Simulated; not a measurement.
According to plane-wave PAW PBE, Cr in the bcc (W type) structure (Im-3m) relaxes to a = 2.866 Å.

Electronic character: metallic (no gap). The magnetic state found is antiferromagnetic.

An equation-of-state fit gives a bulk modulus of 182 GPa.

Measured, for comparison: a (Å) 2.877 [static lattice; 0 K; as given in H. Levämäki, M. P. J. Punkkinen, K. Kokko et al., Physical Review B (2014), arXiv:1402.3671] against 2.866; B₀ (GPa) 194 [static lattice; 0 K; sources disagree; as given in H. Levämäki, M. P. J. Punkkinen, K. Kokko et al., Physical Review B (2014), arXiv:1402.3671] against 182. The calculation is for a static lattice.

The cell was relaxed with PBE under the symmetry of its start, as lowered by the spin order. Magnetic state: antiferromagnetic, chosen from 3 collinear starts compared on coarse meshes (ties went to the first, and starts can fall back to one state), not a proven ground state. Textbook magnetic order: a spin-density-wave antiferromagnet.

Potentials: the earlier of the program's two PAW sets.
